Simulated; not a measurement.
# SiH− (triplet): wB97M-V, B2PLYP over a scan of the distance Si1–H2, aug-cc-pVDZ

How well do these functionals follow the top wave-function level for SiH− (triplet) over a scan of the distance Si1–H2?

Program: an electronic-structure code, Gaussian basis. Level of theory: aug-cc-pVDZ, all electrons in the functionals, frozen cores in the correlation of double hybrids and RPA. These are calculated values, not measurements.

Plan: wB97M-V, B2PLYP, at 1.256 Å; 1.408 Å; 1.559 Å; 1.682 Å; 1.868 Å; 2.157 Å; 2.536 Å; 2.895 Å; 3.507 Å; 4.164 Å; 5.223 Å.

13 further runs of the same task are left out: 1 for a known fault of the program, 8 that didn't finish, 4 set aside as unsound or not needed. Runs told in other sessions of the task aren't counted.

## (1) The geometry

The geometry derives from a PBE0/def2-TZVPD stationary point (not a proven minimum). One bond is set to the value named and the two fragments are kept rigid.

2 atoms, charge -1, spin multiplicity 3.

Atoms are counted from 1 here; the program's logs count them from 0.

Bond lengths: Si1–H2 1.559 Å.

No dispersion term is added; wB97M-V holds VV10 nonlocal correlation.

The geometry shown and the zero of energy belong to the point 1.559 Å. The yardstick, FCI, and other wave-function levels (R restricted, U unrestricted, valence and pair active spaces) come from earlier runs.

## (2) wB97M-V, 1.256 Å

Contents of in.yaml:

```yaml
crystal:
  periodic: [false, false, false]
  atoms:
    - {symbol: Si, position_ang: [0.000000, 0.000000, 0.000000]}
    - {symbol: H, position_ang: [0.000000, 0.000000, 1.256000]}
basis:
  gaussian: {orbitals: aug-cc-pVDZ}
total_charge: -1
magnetization: {spin_polarized: true, initial_magnetization: 2}
hamiltonian: {xc: {name: wB97M-V}}
output: {orbitals: {seedname: orbitals}}
```

The run is started by

```bash
> dft run in.yaml --threads 1 --pin off --events-out ev --progress --plain --max-ram 2393MiB
```

Log (excerpt; [...] marks lines left out):

```text
Functional definition: wB97M-V
  name "wB97M-V"
  cite "Mardirossian & Head-Gordon, J. Chem. Phys. 144, 214110 (2016) doi:10.1063/1.4952647"
  cite "Becke, J. Chem. Phys. 107, 8554 (1997) doi:10.1063/1.475007"
  cite "Vydrov & Van Voorhis, J. Chem. Phys. 133, 244103 (2010) doi:10.1063/1.3521275"
  # Of w^i u^j: cxij and so on, Table III.
[...]
  gx(w, u) = 1 - cx + cx01*u + cx10*w
  gss(w, u) = css00 + css04*u^4 + css10*w + css20*w^2 + css43*w^4*u^3
  gos(w, u) = cos00 + cos10*w + (cos20 + cos21*u)*w^2 + (cos60 + cos61*u)*w^6
[...]
      + integral(e_c_pw_mod_opposite_spin*gos(b97_w_opposite, b97_u_opposite)) + vv10(b, c)
363 factors; integrals over basis functions are off by at most 1.3e-3 eV
167 factors; integrals over basis functions are off by at most 8.7e-6 eV
[...]
mean field -7890.45117048 eV, -289.9687321751 hartree, gradient 2.1e-5 eV, S^2 2.004415; 0 other end points of the search recorded, 0 dependent functions left out
reference -7890.45119965 eV, -289.9687332473 hartree; 9, 7 occupied and 27, 29 virtual orbitals, 363 factors
Total energy: -7890.45119965 eV, -289.9687332473 hartree
```

Wall time 2.6 s (1 thread of Arm Neoverse V1, shared host).

From the report: ⟨S²⟩ of the determinant 2.004 (pure triplet: 2.00).

## (3) wB97M-V, 1.408 Å

Edit in.yaml of step 2 so:

```diff
@@ -4,3 +4,3 @@
     - {symbol: Si, position_ang: [0.000000, 0.000000, 0.000000]}
-    - {symbol: H, position_ang: [0.000000, 0.000000, 1.256000]}
+    - {symbol: H, position_ang: [0.000000, 0.000000, 1.408000]}
 basis:
```

Same command.

Log (excerpt; [...] marks lines left out):

```text
Functional definition: wB97M-V
  name "wB97M-V"
  cite "Mardirossian & Head-Gordon, J. Chem. Phys. 144, 214110 (2016) doi:10.1063/1.4952647"
  cite "Becke, J. Chem. Phys. 107, 8554 (1997) doi:10.1063/1.475007"
  cite "Vydrov & Van Voorhis, J. Chem. Phys. 133, 244103 (2010) doi:10.1063/1.3521275"
  # Of w^i u^j: cxij and so on, Table III.
[...]
  gx(w, u) = 1 - cx + cx01*u + cx10*w
  gss(w, u) = css00 + css04*u^4 + css10*w + css20*w^2 + css43*w^4*u^3
  gos(w, u) = cos00 + cos10*w + (cos20 + cos21*u)*w^2 + (cos60 + cos61*u)*w^6
[...]
      + integral(e_c_pw_mod_opposite_spin*gos(b97_w_opposite, b97_u_opposite)) + vv10(b, c)
363 factors; integrals over basis functions are off by at most 1.2e-3 eV
167 factors; integrals over basis functions are off by at most 1.2e-5 eV
[...]
mean field -7891.21992127 eV, -289.9969832456 hartree, gradient 1.9e-5 eV, S^2 2.004129; 0 other end points of the search recorded, 0 dependent functions left out
reference -7891.21995053 eV, -289.9969843209 hartree; 9, 7 occupied and 27, 29 virtual orbitals, 363 factors
Total energy: -7891.21995053 eV, -289.9969843209 hartree
```

Run time: 2.4 s. Hardware: 1 thread of Arm Neoverse V1, shared host.

From the report: ⟨S²⟩ of the determinant 2.004 (pure triplet: 2.00).

## (4) wB97M-V, 1.559 Å

Edit in.yaml of step 3 so:

```diff
@@ -4,3 +4,3 @@
     - {symbol: Si, position_ang: [0.000000, 0.000000, 0.000000]}
-    - {symbol: H, position_ang: [0.000000, 0.000000, 1.408000]}
+    - {symbol: H, position_ang: [0.000000, 0.000000, 1.559400]}
 basis:
```

The command is unchanged.

Log (excerpt; [...] marks lines left out):

```text
Functional definition: wB97M-V
  name "wB97M-V"
  cite "Mardirossian & Head-Gordon, J. Chem. Phys. 144, 214110 (2016) doi:10.1063/1.4952647"
  cite "Becke, J. Chem. Phys. 107, 8554 (1997) doi:10.1063/1.475007"
  cite "Vydrov & Van Voorhis, J. Chem. Phys. 133, 244103 (2010) doi:10.1063/1.3521275"
  # Of w^i u^j: cxij and so on, Table III.
[...]
  gx(w, u) = 1 - cx + cx01*u + cx10*w
  gss(w, u) = css00 + css04*u^4 + css10*w + css20*w^2 + css43*w^4*u^3
  gos(w, u) = cos00 + cos10*w + (cos20 + cos21*u)*w^2 + (cos60 + cos61*u)*w^6
[...]
      + integral(e_c_pw_mod_opposite_spin*gos(b97_w_opposite, b97_u_opposite)) + vv10(b, c)
363 factors; integrals over basis functions are off by at most 1.0e-3 eV
167 factors; integrals over basis functions are off by at most 1.6e-5 eV
[...]
mean field -7891.40760680 eV, -290.0038805617 hartree, gradient 2.9e-5 eV, S^2 2.004016; 0 other end points of the search recorded, 0 dependent functions left out
reference -7891.40763600 eV, -290.0038816347 hartree; 9, 7 occupied and 27, 29 virtual orbitals, 363 factors
Total energy: -7891.40763600 eV, -290.0038816347 hartree
```

Run time: 2.4 s. Hardware: 1 thread of Arm Neoverse V1, shared host.

From the report: ⟨S²⟩ of the determinant 2.004 (pure triplet: 2.00).

## (5) wB97M-V, 1.682 Å

Contents of in.yaml:

```yaml
crystal:
  periodic: [false, false, false]
  atoms:
    - {symbol: Si, position_ang: [0.000000, 0.000000, 0.000000]}
    - {symbol: H, position_ang: [0.000000, 0.000000, 1.682000]}
basis:
  gaussian: {orbitals: aug-cc-pVDZ}
total_charge: -1
magnetization: {spin_polarized: true, initial_magnetization: 2}
hamiltonian: {xc: {name: wB97M-V}}
output: {forces: true, orbitals: {seedname: orbitals}}
```

Launched as before.

Log (excerpt; [...] marks lines left out):

```text
Functional definition: wB97M-V
  name "wB97M-V"
  cite "Mardirossian & Head-Gordon, J. Chem. Phys. 144, 214110 (2016) doi:10.1063/1.4952647"
  cite "Becke, J. Chem. Phys. 107, 8554 (1997) doi:10.1063/1.475007"
  cite "Vydrov & Van Voorhis, J. Chem. Phys. 133, 244103 (2010) doi:10.1063/1.3521275"
  # Of w^i u^j: cxij and so on, Table III.
[...]
  gx(w, u) = 1 - cx + cx01*u + cx10*w
  gss(w, u) = css00 + css04*u^4 + css10*w + css20*w^2 + css43*w^4*u^3
  gos(w, u) = cos00 + cos10*w + (cos20 + cos21*u)*w^2 + (cos60 + cos61*u)*w^6
[...]
      + integral(e_c_pw_mod_opposite_spin*gos(b97_w_opposite, b97_u_opposite)) + vv10(b, c)
363 factors; integrals over basis functions are off by at most 9.5e-4 eV
167 factors; integrals over basis functions are off by at most 1.4e-5 eV
[...]
mean field -7891.33551778 eV, -290.0012313393 hartree, gradient 4.9e-5 eV, S^2 2.004197; 0 other end points of the search recorded, 0 dependent functions left out
[...]
reference -7891.33554708 eV, -290.0012324160 hartree; 9, 7 occupied and 27, 29 virtual orbitals, 363 factors
Total energy: -7891.33554708 eV, -290.0012324160 hartree
Atom 0 at     0.000000     0.000000     0.000000 Å, force     0.000000    -0.000000     1.100845 eV/Å
Atom 1 at     0.000000     0.000000     1.682000 Å, force    -0.000000     0.000000    -1.100845 eV/Å
Dipole moment:    -0.000000    -0.000000    -0.067520 e Å
```

Wall time 2.8 s (1 thread of Arm Neoverse V1, shared host).

From the report: ⟨S²⟩ of the determinant 2.004 (pure triplet: 2.00).

From 1.559 Å: +7.0 kJ/mol.

## (6) wB97M-V, 1.868 Å

Contents of in.yaml:

```yaml
crystal:
  periodic: [false, false, false]
  atoms:
    - {symbol: Si, position_ang: [0.000000, 0.000000, 0.000000]}
    - {symbol: H, position_ang: [0.000000, 0.000000, 1.868000]}
basis:
  gaussian: {orbitals: aug-cc-pVDZ}
total_charge: -1
magnetization: {spin_polarized: true, initial_magnetization: 2}
hamiltonian: {xc: {name: wB97M-V}}
output: {orbitals: {seedname: orbitals}}
```

Same command.

Log (excerpt; [...] marks lines left out):

```text
Functional definition: wB97M-V
  name "wB97M-V"
  cite "Mardirossian & Head-Gordon, J. Chem. Phys. 144, 214110 (2016) doi:10.1063/1.4952647"
  cite "Becke, J. Chem. Phys. 107, 8554 (1997) doi:10.1063/1.475007"
  cite "Vydrov & Van Voorhis, J. Chem. Phys. 133, 244103 (2010) doi:10.1063/1.3521275"
  # Of w^i u^j: cxij and so on, Table III.
[...]
  gx(w, u) = 1 - cx + cx01*u + cx10*w
  gss(w, u) = css00 + css04*u^4 + css10*w + css20*w^2 + css43*w^4*u^3
  gos(w, u) = cos00 + cos10*w + (cos20 + cos21*u)*w^2 + (cos60 + cos61*u)*w^6
[...]
      + integral(e_c_pw_mod_opposite_spin*gos(b97_w_opposite, b97_u_opposite)) + vv10(b, c)
363 factors; integrals over basis functions are off by at most 1.1e-3 eV
167 factors; integrals over basis functions are off by at most 1.7e-5 eV
[...]
mean field -7891.04755407 eV, -289.9906488678 hartree, gradient 2.5e-5 eV, S^2 2.005494; 0 other end points of the search recorded, 0 dependent functions left out
reference -7891.04758380 eV, -289.9906499603 hartree; 9, 7 occupied and 27, 29 virtual orbitals, 363 factors
Total energy: -7891.04758380 eV, -289.9906499603 hartree
```

Run time: 2.4 s. Hardware: 1 thread of Arm Neoverse V1, shared host.

From the report: ⟨S²⟩ of the determinant 2.005 (pure triplet: 2.00).

From 1.559 Å: +34.7 kJ/mol.

## (7) wB97M-V, 2.157 Å

Edit in.yaml of step 6 so:

```diff
@@ -4,3 +4,3 @@
     - {symbol: Si, position_ang: [0.000000, 0.000000, 0.000000]}
-    - {symbol: H, position_ang: [0.000000, 0.000000, 1.868000]}
+    - {symbol: H, position_ang: [0.000000, 0.000000, 2.157000]}
 basis:
```

Same command.

Log (excerpt; [...] marks lines left out):

```text
Functional definition: wB97M-V
  name "wB97M-V"
  cite "Mardirossian & Head-Gordon, J. Chem. Phys. 144, 214110 (2016) doi:10.1063/1.4952647"
  cite "Becke, J. Chem. Phys. 107, 8554 (1997) doi:10.1063/1.475007"
  cite "Vydrov & Van Voorhis, J. Chem. Phys. 133, 244103 (2010) doi:10.1063/1.3521275"
  # Of w^i u^j: cxij and so on, Table III.
[...]
  gx(w, u) = 1 - cx + cx01*u + cx10*w
  gss(w, u) = css00 + css04*u^4 + css10*w + css20*w^2 + css43*w^4*u^3
  gos(w, u) = cos00 + cos10*w + (cos20 + cos21*u)*w^2 + (cos60 + cos61*u)*w^6
[...]
      + integral(e_c_pw_mod_opposite_spin*gos(b97_w_opposite, b97_u_opposite)) + vv10(b, c)
363 factors; integrals over basis functions are off by at most 1.1e-3 eV
167 factors; integrals over basis functions are off by at most 2.1e-5 eV
[...]
mean field -7890.47881416 eV, -289.9697480617 hartree, gradient 6.3e-5 eV, S^2 2.012934; 0 other end points of the search recorded, 0 dependent functions left out
reference -7890.47884478 eV, -289.9697491871 hartree; 9, 7 occupied and 27, 29 virtual orbitals, 363 factors
Total energy: -7890.47884478 eV, -289.9697491871 hartree
```

It took 2.4 s on 1 thread of Arm Neoverse V1, shared host.

From the report: ⟨S²⟩ of the determinant 2.013 (pure triplet: 2.00).

From 1.559 Å: +89.6 kJ/mol.

## (8) wB97M-V, 2.536 Å

Edit in.yaml of step 7 so:

```diff
@@ -4,3 +4,3 @@
     - {symbol: Si, position_ang: [0.000000, 0.000000, 0.000000]}
-    - {symbol: H, position_ang: [0.000000, 0.000000, 2.157000]}
+    - {symbol: H, position_ang: [0.000000, 0.000000, 2.536000]}
 basis:
```

The command is unchanged.

Log (excerpt; [...] marks lines left out):

```text
Functional definition: wB97M-V
  name "wB97M-V"
  cite "Mardirossian & Head-Gordon, J. Chem. Phys. 144, 214110 (2016) doi:10.1063/1.4952647"
  cite "Becke, J. Chem. Phys. 107, 8554 (1997) doi:10.1063/1.475007"
  cite "Vydrov & Van Voorhis, J. Chem. Phys. 133, 244103 (2010) doi:10.1063/1.3521275"
  # Of w^i u^j: cxij and so on, Table III.
[...]
  gx(w, u) = 1 - cx + cx01*u + cx10*w
  gss(w, u) = css00 + css04*u^4 + css10*w + css20*w^2 + css43*w^4*u^3
  gos(w, u) = cos00 + cos10*w + (cos20 + cos21*u)*w^2 + (cos60 + cos61*u)*w^6
[...]
      + integral(e_c_pw_mod_opposite_spin*gos(b97_w_opposite, b97_u_opposite)) + vv10(b, c)
363 factors; integrals over basis functions are off by at most 7.5e-4 eV
167 factors; integrals over basis functions are off by at most 3.6e-5 eV
[...]
mean field -7889.80636327 eV, -289.9450359474 hartree, gradient 5.5e-5 eV, S^2 2.045973; 3 other end points of the search recorded, 0 dependent functions left out
reference -7889.80639505 eV, -289.9450371153 hartree; 9, 7 occupied and 27, 29 virtual orbitals, 363 factors
Total energy: -7889.80639505 eV, -289.9450371153 hartree
```

Run time: 3 s. Hardware: 1 thread of Arm Neoverse V1, shared host.

From the report: ⟨S²⟩ of the determinant 2.046 (pure triplet: 2.00).

From 1.559 Å: +154.5 kJ/mol.

## (9) wB97M-V, 2.895 Å

Edit in.yaml of step 8 so:

```diff
@@ -4,3 +4,3 @@
     - {symbol: Si, position_ang: [0.000000, 0.000000, 0.000000]}
-    - {symbol: H, position_ang: [0.000000, 0.000000, 2.536000]}
+    - {symbol: H, position_ang: [0.000000, 0.000000, 2.895000]}
 basis:
```

Same command.

Log (excerpt; [...] marks lines left out):

```text
Functional definition: wB97M-V
  name "wB97M-V"
  cite "Mardirossian & Head-Gordon, J. Chem. Phys. 144, 214110 (2016) doi:10.1063/1.4952647"
  cite "Becke, J. Chem. Phys. 107, 8554 (1997) doi:10.1063/1.475007"
  cite "Vydrov & Van Voorhis, J. Chem. Phys. 133, 244103 (2010) doi:10.1063/1.3521275"
  # Of w^i u^j: cxij and so on, Table III.
[...]
  gx(w, u) = 1 - cx + cx01*u + cx10*w
  gss(w, u) = css00 + css04*u^4 + css10*w + css20*w^2 + css43*w^4*u^3
  gos(w, u) = cos00 + cos10*w + (cos20 + cos21*u)*w^2 + (cos60 + cos61*u)*w^6
[...]
      + integral(e_c_pw_mod_opposite_spin*gos(b97_w_opposite, b97_u_opposite)) + vv10(b, c)
363 factors; integrals over basis functions are off by at most 7.9e-4 eV
167 factors; integrals over basis functions are off by at most 4.4e-5 eV
[...]
mean field -7889.33224880 eV, -289.9276125620 hartree, gradient 2.8e-5 eV, S^2 2.143301; 3 other end points of the search recorded, 0 dependent functions left out
reference -7889.33228178 eV, -289.9276137740 hartree; 9, 7 occupied and 27, 29 virtual orbitals, 363 factors
Total energy: -7889.33228178 eV, -289.9276137740 hartree
```

It took 3.2 s on 1 thread of Arm Neoverse V1, shared host.

From the report: ⟨S²⟩ of the determinant 2.143 (pure triplet: 2.00).

From 1.559 Å: +200.2 kJ/mol.

## (10) wB97M-V, 3.507 Å

Contents of in.yaml:

```yaml
crystal:
  periodic: [false, false, false]
  atoms:
    - {symbol: Si, position_ang: [0.000000, 0.000000, 0.000000]}
    - {symbol: H, position_ang: [0.000000, 0.000000, 3.507000]}
basis:
  gaussian: {orbitals: aug-cc-pVDZ}
total_charge: -1
magnetization: {spin_polarized: true, initial_magnetization: 2}
hamiltonian: {xc: {name: wB97M-V}}
output: {forces: true, orbitals: {seedname: orbitals}}
```

Same command.

Log (excerpt; [...] marks lines left out):

```text
Functional definition: wB97M-V
  name "wB97M-V"
  cite "Mardirossian & Head-Gordon, J. Chem. Phys. 144, 214110 (2016) doi:10.1063/1.4952647"
  cite "Becke, J. Chem. Phys. 107, 8554 (1997) doi:10.1063/1.475007"
  cite "Vydrov & Van Voorhis, J. Chem. Phys. 133, 244103 (2010) doi:10.1063/1.3521275"
  # Of w^i u^j: cxij and so on, Table III.
[...]
  gx(w, u) = 1 - cx + cx01*u + cx10*w
  gss(w, u) = css00 + css04*u^4 + css10*w + css20*w^2 + css43*w^4*u^3
  gos(w, u) = cos00 + cos10*w + (cos20 + cos21*u)*w^2 + (cos60 + cos61*u)*w^6
[...]
      + integral(e_c_pw_mod_opposite_spin*gos(b97_w_opposite, b97_u_opposite)) + vv10(b, c)
363 factors; integrals over basis functions are off by at most 8.2e-4 eV
167 factors; integrals over basis functions are off by at most 5.3e-5 eV
[...]
mean field -7888.84627554 eV, -289.9097533740 hartree, gradient 1.0e-5 eV, S^2 2.432503; 4 other end points of the search recorded, 0 dependent functions left out
[...]
reference -7888.84631027 eV, -289.9097546504 hartree; 9, 7 occupied and 27, 29 virtual orbitals, 363 factors
Total energy: -7888.84631027 eV, -289.9097546504 hartree
Atom 0 at     0.000000     0.000000     0.000000 Å, force     0.000000     0.000000     0.558934 eV/Å
Atom 1 at     0.000000     0.000000     3.507000 Å, force     0.000000     0.000000    -0.558934 eV/Å
Dipole moment:    -0.000000     0.000000    -1.263952 e Å
```

Wall time 4.1 s (1 thread of Arm Neoverse V1, shared host).

From the report: ⟨S²⟩ of the determinant 2.433 (pure triplet: 2.00).

From 1.559 Å: +247.1 kJ/mol.

## (11) wB97M-V, 4.164 Å

Edit in.yaml of step 10 so:

```diff
@@ -4,3 +4,3 @@
     - {symbol: Si, position_ang: [0.000000, 0.000000, 0.000000]}
-    - {symbol: H, position_ang: [0.000000, 0.000000, 3.507000]}
+    - {symbol: H, position_ang: [0.000000, 0.000000, 4.164000]}
 basis:
```

Same command.

Log (excerpt; [...] marks lines left out):

```text
Functional definition: wB97M-V
  name "wB97M-V"
  cite "Mardirossian & Head-Gordon, J. Chem. Phys. 144, 214110 (2016) doi:10.1063/1.4952647"
  cite "Becke, J. Chem. Phys. 107, 8554 (1997) doi:10.1063/1.475007"
  cite "Vydrov & Van Voorhis, J. Chem. Phys. 133, 244103 (2010) doi:10.1063/1.3521275"
  # Of w^i u^j: cxij and so on, Table III.
[...]
  gx(w, u) = 1 - cx + cx01*u + cx10*w
  gss(w, u) = css00 + css04*u^4 + css10*w + css20*w^2 + css43*w^4*u^3
  gos(w, u) = cos00 + cos10*w + (cos20 + cos21*u)*w^2 + (cos60 + cos61*u)*w^6
[...]
      + integral(e_c_pw_mod_opposite_spin*gos(b97_w_opposite, b97_u_opposite)) + vv10(b, c)
363 factors; integrals over basis functions are off by at most 8.3e-4 eV
167 factors; integrals over basis functions are off by at most 6.1e-5 eV
[...]
mean field -7888.57807689 eV, -289.8998972555 hartree, gradient 8.3e-6 eV, S^2 2.654466; 9 other end points of the search recorded, 0 dependent functions left out
[...]
reference -7888.57811372 eV, -289.8998986088 hartree; 9, 7 occupied and 27, 29 virtual orbitals, 363 factors
Total energy: -7888.57811372 eV, -289.8998986088 hartree
Atom 0 at     0.000000     0.000000     0.000000 Å, force     0.000000     0.000000     0.287016 eV/Å
Atom 1 at     0.000000     0.000000     4.164000 Å, force     0.000000    -0.000000    -0.287016 eV/Å
Dipole moment:    -0.000000    -0.000000    -1.044048 e Å
```

Run time: 20 s. Hardware: 1 thread of Arm Neoverse V1, shared host.

From the report: ⟨S²⟩ of the determinant 2.654 (pure triplet: 2.00). The determinant of wB97M-V (⟨S²⟩ 2.65) is far from a pure spin state, so its energy mixes those of several spin states; that is harmless only where they are near-degenerate.

From 1.559 Å: +273.0 kJ/mol.

## (12) wB97M-V, 5.223 Å

Contents of in.yaml:

```yaml
crystal:
  periodic: [false, false, false]
  atoms:
    - {symbol: Si, position_ang: [0.000000, 0.000000, 0.000000]}
    - {symbol: H, position_ang: [0.000000, 0.000000, 5.223000]}
basis:
  gaussian: {orbitals: aug-cc-pVDZ}
total_charge: -1
magnetization: {spin_polarized: true, initial_magnetization: 2}
hamiltonian: {xc: {name: wB97M-V}}
output: {orbitals: {seedname: orbitals}}
```

The command is unchanged.

Log (excerpt; [...] marks lines left out):

```text
Functional definition: wB97M-V
  name "wB97M-V"
  cite "Mardirossian & Head-Gordon, J. Chem. Phys. 144, 214110 (2016) doi:10.1063/1.4952647"
  cite "Becke, J. Chem. Phys. 107, 8554 (1997) doi:10.1063/1.475007"
  cite "Vydrov & Van Voorhis, J. Chem. Phys. 133, 244103 (2010) doi:10.1063/1.3521275"
  # Of w^i u^j: cxij and so on, Table III.
[...]
  gx(w, u) = 1 - cx + cx01*u + cx10*w
  gss(w, u) = css00 + css04*u^4 + css10*w + css20*w^2 + css43*w^4*u^3
  gos(w, u) = cos00 + cos10*w + (cos20 + cos21*u)*w^2 + (cos60 + cos61*u)*w^6
[...]
      + integral(e_c_pw_mod_opposite_spin*gos(b97_w_opposite, b97_u_opposite)) + vv10(b, c)
363 factors; integrals over basis functions are off by at most 5.7e-4 eV
167 factors; integrals over basis functions are off by at most 7.1e-5 eV
[...]
mean field -7888.40935442 eV, -289.8936968192 hartree, gradient 6.9e-6 eV, S^2 2.987015; 9 other end points of the search recorded, 0 dependent functions left out
reference -7888.40940125 eV, -289.8936985400 hartree; 9, 7 occupied and 27, 29 virtual orbitals, 363 factors
Total energy: -7888.40940125 eV, -289.8936985400 hartree
```

Run time: 19 s. Hardware: 1 thread of Arm Neoverse V1, shared host.

From the report: ⟨S²⟩ of the determinant 2.987 (pure triplet: 2.00). The determinant of wB97M-V (⟨S²⟩ 2.99) is far from a pure spin state, so its energy mixes those of several spin states; that is harmless only where they are near-degenerate.

From 1.559 Å: +289.3 kJ/mol.

## (13) B2PLYP, 1.256 Å

Contents of in.yaml:

```yaml
crystal:
  periodic: [false, false, false]
  atoms:
    - {symbol: Si, position_ang: [0.000000, 0.000000, 0.000000]}
    - {symbol: H, position_ang: [0.000000, 0.000000, 1.256000]}
basis:
  gaussian: {orbitals: aug-cc-pVDZ}
total_charge: -1
magnetization: {spin_polarized: true, initial_magnetization: 2}
hamiltonian: {xc: {name: B2PLYP}}
correlation: {electrons: outside_noble_gas}
```

Same command.

Log (excerpt; [...] marks lines left out):

```text
Functional definition: B2PLYP
  name "B2PLYP"
  cite "Grimme, J. Chem. Phys. 124, 034108 (2006) doi:10.1063/1.2148954"
  cite "Becke, Phys. Rev. A 38, 3098 (1988) doi:10.1103/PhysRevA.38.3098"
  cite "Lee, Yang & Parr, Phys. Rev. B 37, 785 (1988) doi:10.1103/PhysRevB.37.785"
[...]
363 factors; integrals over basis functions are off by at most 1.3e-3 eV
[...]
mean field -7886.90341787 eV, -289.8383546716 hartree, gradient 1.0e-6 eV, S^2 2.012775; 0 other end points of the search recorded, 0 dependent functions left out
5 core orbitals not correlated: weight in the atoms' cores, before any rotation towards them, 1.000 or more for the frozen orbitals, at most 0.000 for the correlated occupied ones
reference -7886.90351254 eV, -289.8383581506 hartree; 4, 2 occupied and 27, 29 virtual orbitals, 363 factors
second order -2.85612190 eV of doubles, -0.00000000 eV of singles
Total energy: -7887.67466545 eV, -289.8666974975 hartree
```

It took 0.72 s on 1 thread of Arm Neoverse V1, shared host.

From the report: ⟨S²⟩ of the determinant 2.013 (pure triplet: 2.00).

[end of part 1 of 2]
